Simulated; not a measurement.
Rock-salt CaTe, treated with r²SCANh (PAW).

Numerical settings: plane-wave cutoff 520 eV, 8×8×8 k mesh, Fermi–Dirac smearing 0.01 eV, scalar-relativistic PAW data made under PBE.

Pressure at four volumes; x = ln(V/32.422 Å³). One pressure is withheld.

| V (Å³/atom) | x | P (GPa) |
|---|---|---|
| 30.801 | -0.0513 | ? |
| 31.298 | -0.0353 | 1.56 |
| 32.422 | 0.0000 | 0.02 |
| 34.044 | 0.0488 | -1.77 |

Task: Pass a parabola P(x) through the three rows shown, estimate the bulk modulus and its pressure derivative near zero pressure, and predict the withheld pressure.

Result: Slopes between the rows: (0.02 − (1.56))/(0.0000 − (-0.0353)) = -43.63 and (-1.77 − (0.02))/(0.0488 − (0.0000)) = -36.68 GPa. Their difference over the span 0.0841 is c = 6.95/0.0841 = 82.6 GPa, so P(x) = 1.56 + (-43.63)(x − (-0.0353)) + 82.6 (x − (-0.0353))(x − (0.0000)). At the middle row B = −dP/dx = −[-43.63 + 82.6 × 0.0353] = 40.7 GPa, and B′ = dB/dP = 2c/B = 4.1. At x = -0.0513 the parabola gives 2.33 GPa; the run gives 2.33 GPa. The Birch–Murnaghan fit to the energies at all volumes has B0 = 40.4 GPa and B′ = 4.1.

Measured, for comparison: bulk modulus 41.8 GPa (temperature not stated, not corrected to a static lattice; as tabulated in Roshan et al. (2021), arXiv:2110.13857). Computed (rounded) less measured: bulk modulus -3 %.

Spin–orbit coupling is not included.
